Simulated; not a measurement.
Te:
```yaml
crystal:
  lattice:
    - [4.31428, 0.00000, 0.00000]
    - [-2.15714, 3.73628, 0.00000]
    - [0.00000, 0.00000, 5.97326]
  atoms:
    - { symbol: Te, position: [0.28486, 0.00000, 0.33333] }
    - { symbol: Te, position: [0.00000, 0.28486, 0.66667] }
    - { symbol: Te, position: [0.71514, 0.71514, 0.00000] }
```

Relaxed with PBE+D3(BJ). Special points in fractions of this cell's reciprocal vectors: Γ (0.000, 0.000, 0.000); M (0.500, 0.000, 0.000); K (0.333, 0.333, 0.000); A (0.000, 0.000, 0.500); L (0.500, 0.000, 0.500); H (0.333, 0.333, 0.500).

### Question
List the band energies nearest the Fermi level at these points for DFT-PBE+D3(BJ) with PAW potentials.

### Answer
In eV from the Fermi level; about four levels below and three above (degenerate sets whole), none deeper than 8.9 eV; points with the same levels are listed once.

```csv
k,below,above
Γ,-2.65 -2.65 -1.83 -1.83 -1.21,0.93 0.93 1.63
M,-4.07 -3.94 -0.89 -0.78,0.50 0.52 2.44
K,-3.49 -3.49 -3.34 -3.31,2.95 2.95 3.14
A,-2.71 -2.71 -1.33 -0.90 -0.90,0.19 0.28 0.28
L,-3.71 -2.82 -2.56 -0.40,0.29 1.95 2.59
H,-0.94 -0.07 -0.07 -0.04,0.85 0.85 6.04
```

Space group P3_121 (trigonal Se type). The PBE+D3(BJ) relaxation kept the symmetry of its start. The measured gap is 0.33 eV (compiled measured gap; kind and temperature not stated; temperature not stated; as given in Manish Kothakonda, Aaron D. Kaplan, Eric B. Isaacs et al., ACS Materials Au (2022), arXiv:2208.02841), which this level misses. The Fermi level of a semimetal is unsure by some 0.05 eV on such meshes. Spin–orbit coupling is left out wherever it is not named.

Potentials: the later of the program's two PAW sets.
